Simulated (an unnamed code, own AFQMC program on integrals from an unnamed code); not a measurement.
# AlNH (quartet): AFQMC on the coupled-cluster ladder at scale of all distances = 1.507, cc-pVDZ, part 2 of 2

unnamed code, Gaussian basis, and an in-house AFQMC program on its integrals; all values are calculated; cc-pVDZ, frozen cores. Earlier steps stand in the parts before.

## (13) CCSD(T) on ROHF

in.yaml reads:

```yaml
crystal:
  periodic: [false, false, false]
  atoms:
    - {symbol: Al, position_ang: [0.000000, -0.157729, 0.930459]}
    - {symbol: N, position_ang: [0.000000, 0.162038, -1.943643]}
    - {symbol: H, position_ang: [0.000000, 1.970510, 2.102121]}
basis:
  gaussian: {orbitals: cc-pVDZ}
magnetization: {spin_polarized: false, initial_magnetization: 3}
correlation: {method: ccsd_t, electrons: outside_noble_gas, hamiltonian_folder: ham}
```

Started as:

```bash
dft run in.yaml --threads 1 --pin off --events-out ev --progress --plain --max-ram 1382MiB
```

The log of the run, cut to the lines that bear on the results:

```text
Functional definition: HF
  name "HF"
  cite "Fock, Z. Phys. 61, 126 (1930) doi:10.1007/BF01340294"
  parent pbe
[...]
360 factors; integrals over basis functions are off by at most 8.9e-4 eV
[...]
mean field -8075.98285517 eV, -296.7868958299 hartree, gradient 4.7e-6 eV, S^2 3.750000; 2 other end points of the search recorded, 0 dependent functions left out
[...]
determinant -8075.98285517 eV, -296.7868958299 hartree, with singles and doubles -8080.65654144 eV, -296.9586506321 hartree
determinant -8072.64548523 eV, -296.6642497466 hartree, with singles and doubles -8078.23328331 eV, -296.8695975383 hartree
6 core orbitals not correlated: weight in the atoms' cores, before any rotation towards them, 1.000 or more for the frozen orbitals, at most 0.000 for the correlated occupied ones
reference -8075.98285517 eV, -296.7868958299 hartree; 6, 3 occupied and 25, 28 virtual orbitals, 360 factors
second order -3.45940691 eV of doubles, -0.05815310 eV of singles
cycle   1  -4.67296451 eV  change    7.2e-4 eV  update   3.6e-3
[...]
cycle  10  -4.67602152 eV  change   -1.2e-6 eV  update   7.8e-6
perturbative correction -0.08490875 eV, -0.0031203390 hartree
Total energy: -8080.74378545 eV, -296.9618567903 hartree
```

It took 1.7 s on 1 thread of Arm Neoverse V1, shared host.

From the report: correlation -4.7609 eV; T1 0.036; largest double amplitude 0.16.

This run also writes the integrals to the folder ham.

## (14) CCSDT(Q) on ROHF

in.yaml: that of step 13 with these lines changed.

```diff
@@ -9,2 +9,2 @@
 magnetization: {spin_polarized: false, initial_magnetization: 3}
-correlation: {method: ccsd_t, electrons: outside_noble_gas, hamiltonian_folder: ham}
+correlation: {method: ccsdt_q, electrons: outside_noble_gas}
```

Launched as before.

The log of the run, cut to the lines that bear on the results:

```text
Functional definition: HF
  name "HF"
  cite "Fock, Z. Phys. 61, 126 (1930) doi:10.1007/BF01340294"
  parent pbe
[...]
660 factors; integrals over basis functions are off by at most 1.7e-7 eV
[...]
mean field -8075.98287869 eV, -296.7868966941 hartree, gradient 4.7e-6 eV, S^2 3.750000; 2 other end points of the search recorded, 0 dependent functions left out
[...]
determinant -8075.98287869 eV, -296.7868966941 hartree, with singles and doubles -8080.65658657 eV, -296.9586522907 hartree
determinant -8072.64551768 eV, -296.6642509391 hartree, with singles and doubles -8078.23324582 eV, -296.8695961606 hartree
6 core orbitals not correlated: weight in the atoms' cores, before any rotation towards them, 1.000 or more for the frozen orbitals, at most 0.000 for the correlated occupied ones
reference -8075.98287869 eV, -296.7868966941 hartree; 6, 3 occupied and 25, 28 virtual orbitals, 660 factors
second order -3.45946272 eV of doubles, -0.05815219 eV of singles
cycle   1  -4.27334098 eV  change   -7.5e-1 eV  update   8.9e-2
[...]
cycle  31  -4.79209658 eV  change    3.1e-7 eV  update   7.7e-7
perturbative correction -0.00425898 eV, -0.0001565146 hartree
Total energy: -8080.77923425 eV, -296.9631595097 hartree
```

Run time: 13 s. Hardware: 1 thread of Arm Neoverse V1, shared host.

From the report: correlation -4.7964 eV; T1 0.040; largest double amplitude 0.17.

## (15) Phaseless AFQMC, CISD trial on ROHF

It reads the integrals that the CCSD(T) run on this determinant wrote.

Started as:

```bash
afqmc ham --method phaseless --trial cisd --walkers 60 --populations 1 --least-time 40 --time-step 0.005 --steps-per-block 50 --equilibration-blocks 40 --max-blocks 300 --target-error 0.00072 --factor-cut 1e-05 --start spin_pure --seed 7480 --release-times 0.24,0.51,0.99,1.62,2.4 --release-step 0.03 --release-every 4 --taylor-order 6
```

The log of the run:

```text
orbitals 31  electrons 6 3  factors 199 of 360
reference energy -296.78689583 Eh
CCSD correlation -0.17184108 Eh in 16 cycles, weight of the determinant in the CISD state 0.8525
energy of the start -296.958736 Eh
 block  time / (1/Eh)  mean weight  energy / Eh
     1     0.250  1.0008  -296.956923
     2     0.500  1.0006  -296.957241
     3     0.750  1.0009  -296.957928
     4     1.000  0.9988  -296.957888
     5     1.250  1.0008  -296.958415
     6     1.500  1.0013  -296.958086
     7     1.750  0.9993  -296.957347
     8     2.000  1.0007  -296.960092
     9     2.250  1.0014  -296.959617
    10     2.500  1.0002  -296.958694
    11     2.750  0.9991  -296.962173
    16     4.000  1.0010  -296.960481
    21     5.250  0.9990  -296.963693
    26     6.500  1.0007  -296.958226
    31     7.750  0.9985  -296.966879
    36     9.000  0.9979  -296.964041
    41    10.250  0.9990  -296.961764
    46    11.500  0.9992  -296.966315
    51    12.750  1.0025  -296.965329
    56    14.000  1.0008  -296.965274
    61    15.250  0.9997  -296.960967
    66    16.500  0.9994  -296.962391
    71    17.750  1.0030  -296.959789
    76    19.000  0.9996  -296.958715
    81    20.250  1.0003  -296.960896
    86    21.500  0.9994  -296.960315
    91    22.750  0.9986  -296.960428
    96    24.000  1.0008  -296.962725
   101    25.250  0.9998  -296.964770
   106    26.500  0.9992  -296.959145
   111    27.750  1.0009  -296.961696
   116    29.000  1.0014  -296.967292
   121    30.250  0.9995  -296.961469
   126    31.500  0.9989  -296.964019
   131    32.750  0.9993  -296.958474
   136    34.000  0.9986  -296.960145
   141    35.250  0.9991  -296.961907
   146    36.500  0.9964  -296.956779
   151    37.750  1.0003  -296.953789
   156    39.000  0.9975  -296.966617
   161    40.250  1.0013  -296.964531
   166    41.500  0.9937  -296.953075
   171    42.750  0.9976  -296.964041
   176    44.000  1.0004  -296.962251
   181    45.250  1.0012  -296.963201
   186    46.500  1.0021  -296.968156
   191    47.750  0.9994  -296.966909
   196    49.000  1.0010  -296.957220
blocks merged  error / Eh  count
     1  0.000268  160
     2  0.000317  80
     4  0.000373  40
     8  0.000445  20
    16  0.000410  10
released: time / (1/Eh)  energy / Eh  error  mean overlap
  0.24  -296.962294  0.000507  1.0028
  0.51  -296.962951  0.000424  0.9967
  0.99  -296.962821  0.000525  0.9956
  1.62  -296.963480  0.000833  1.0127
  2.40  -296.963424  0.000877  0.9992
energy -296.962188 +/- 0.000445 Eh
```

Energy -8080.7528 ± 0.0121 eV. Caveats: constraint bias not in the error.

## (16) Phaseless AFQMC, single-determinant trial on ROHF

It reads the integrals that the CCSD(T) run on this determinant wrote.

Started as:

```bash
afqmc ham --method phaseless --trial hf --walkers 120 --populations 1 --least-time 40 --time-step 0.005 --steps-per-block 20 --equilibration-blocks 160 --max-blocks 600 --target-error 0.00216 --factor-cut 1e-05 --start spin_pure --seed 4945 --taylor-order 6
```

The log of the run:

```text
orbitals 31  electrons 6 3  factors 199 of 360
reference energy -296.78689583 Eh
CCSD correlation -0.17184108 Eh in 16 cycles, weight of the determinant in the CISD state 0.8525
energy of the start -296.786912 Eh
 block  time / (1/Eh)  mean weight  energy / Eh
     1     0.100  1.0006  -296.819867
     2     0.200  1.0007  -296.842214
     3     0.300  1.0003  -296.857254
     4     0.400  1.0021  -296.874223
     5     0.500  1.0017  -296.889183
     6     0.600  1.0013  -296.901110
     7     0.700  1.0009  -296.903920
     8     0.800  1.0017  -296.911005
     9     0.900  1.0016  -296.915606
    10     1.000  1.0003  -296.916587
    16     1.600  1.0006  -296.927334
    31     3.100  1.0005  -296.959134
    46     4.600  1.0002  -296.962678
    61     6.100  0.9999  -296.960450
    76     7.600  1.0001  -296.974635
    91     9.100  1.0016  -296.973919
   106    10.600  0.9985  -296.961163
   121    12.100  0.9998  -296.975068
   136    13.600  0.9990  -296.964009
   151    15.100  1.0000  -296.963928
   166    16.600  0.9986  -296.959256
   181    18.100  1.0002  -296.954146
   196    19.600  1.0000  -296.948648
   211    21.100  0.9991  -296.976610
   226    22.600  0.9975  -296.982129
   241    24.100  1.0001  -296.958949
   256    25.600  1.0011  -296.949525
   271    27.100  1.0007  -297.001362
   286    28.600  1.0012  -296.968152
   301    30.100  1.0015  -296.998638
   316    31.600  1.0009  -296.973541
   331    33.100  0.9999  -296.949891
   346    34.600  1.0000  -296.969577
   361    36.100  0.9994  -296.950588
   376    37.600  0.9995  -296.964180
   391    39.100  1.0004  -296.962552
   406    40.600  1.0017  -296.945521
   421    42.100  0.9989  -296.957432
   436    43.600  0.9996  -296.965059
   451    45.100  1.0025  -296.979019
   466    46.600  1.0007  -296.962252
   481    48.100  0.9994  -296.948529
   496    49.600  0.9999  -296.959901
   511    51.100  1.0003  -296.976110
   526    52.600  0.9999  -296.951754
   541    54.100  1.0003  -296.967159
   556    55.600  1.0017  -297.005977
   571    57.100  0.9995  -296.945800
   586    58.600  1.0015  -296.976963
   601    60.100  1.0014  -296.972292
   616    61.600  1.0010  -296.969343
blocks merged  error / Eh  count
     1  0.000789  460
     2  0.001071  230
     4  0.001419  115
     8  0.001832  57
    16  0.002152  28
    32  0.002699  14
energy -296.966068 +/- 0.002152 Eh
```

Energy -8080.8584 ± 0.0586 eV. Caveats: constraint bias not in the error. The error still grows with block length (0.0498 to 0.0735 eV), so the bar may be too small.

## (17) Free-projection AFQMC, first-order trial on ROHF (settings varied)

It reads the integrals that the CCSD(T) run on this determinant wrote.

Started as:

```bash
afqmc ham --method free --trial mp1 --walkers 50 --time-step 0.08 --max-blocks 30 --target-error 0.00144 --factor-cut 1e-05 --seed 3595 --times 0.0,0.4,0.8,1.6,2.4 --taylor-order 6
```

The log of the run:

```text
orbitals 31  electrons 6 3  factors 199 of 360
reference energy -296.78689583 Eh
CCSD correlation -0.17184108 Eh in 16 cycles, weight of the determinant in the CISD state 0.8525
repeat  energy at the last time / Eh  error
    10  -296.963614  0.001480
    20  -296.962603  0.001183
    30  -296.962878  0.001089
time / (1/Eh)  energy / Eh  error  mean overlap
  0.00  -296.957782  0.000540  1.0918
  0.40  -296.960754  0.000607  1.0686
  0.80  -296.961365  0.000810  1.0651
  1.60  -296.964199  0.000765  1.0113
  2.40  -296.962878  0.001089  1.0030
energy -296.962878 +/- 0.001089 Eh
```

Energy -8080.7716 ± 0.0296 eV. Caveats: remainder of the start not in the error.

## (18) AFQMC on the ladder

On the UHF determinant, counted from CCSDT(Q) (a yardstick, not exact):

```
                                                          level  energy (eV)  from CCSDT(Q) (kJ/mol)  statistical error (kJ/mol)
                                                             HF   -8076.1279                  +449.0                                     
                                                            MP2   -8079.4254                  +130.9                                     
                                                           CCSD   -8080.6566                   +12.1                                     
                                                        CCSD(T)   -8080.7429                    +3.7                                     
                                                       CCSDT(Q)   -8080.7816                     0.0                                     
            Phaseless AFQMC, CISD trial, step 0.005, 60 walkers   -8080.7664                    +1.5                         0.9
Free-projection AFQMC, first-order trial, step 0.08, 50 walkers   -8080.7176                    +6.2                         2.6
```

On the ROHF determinant, counted from CCSDT(Q) (a yardstick, not exact):

```
                                                             level  energy (eV)  from CCSDT(Q) (kJ/mol)  statistical error (kJ/mol)
                                                                HF   -8075.9829                  +462.8                                     
                                                               MP2   -8079.5004                  +123.4                                     
                                                              CCSD   -8080.6589                   +11.6                                     
                                                           CCSD(T)   -8080.7438                    +3.4                                     
                                                          CCSDT(Q)   -8080.7792                     0.0                                     
               Phaseless AFQMC, CISD trial, step 0.005, 60 walkers   -8080.7528                    +2.5                         1.2
Phaseless AFQMC, single-determinant trial, step 0.005, 120 walkers   -8080.8584                    -7.6                         5.7
   Free-projection AFQMC, first-order trial, step 0.08, 50 walkers   -8080.7716                    +0.7                         2.9
```

The functionals' totals stand on their own zeros and serve differences with other points: PBE -8090.615 eV; r2SCAN -8094.622 eV; PBE0 -8091.296 eV; B3LYP -8096.849 eV; wB97M-V -8095.219 eV; B2PLYP -8091.567 eV.

## (19) Summary of results

The summary covers parts 1 to 2.

| quantity | value |
| --- | --- |
| CCSD(T) on UHF from CCSDT(Q) | +3.7 kJ/mol |
| Phaseless AFQMC, CISD trial on UHF from CCSDT(Q) | +1.5 ± 0.9 kJ/mol |
| CCSD(T) on ROHF from CCSDT(Q) | +3.4 kJ/mol |
| Phaseless AFQMC, CISD trial on ROHF from CCSDT(Q) | +2.5 ± 1.2 kJ/mol |
| Phaseless AFQMC, single-determinant trial on ROHF from CCSDT(Q) | -7.6 ± 5.7 kJ/mol |

In words: On UHF the phaseless walk with the CISD trial lies +1.5 kJ/mol from CCSDT(Q), within three error bars. On ROHF the phaseless walk with the CISD trial lies +2.5 kJ/mol from CCSDT(Q), within three error bars. Error bars are statistical and leave out the constraint, the time step and what remains of the start.
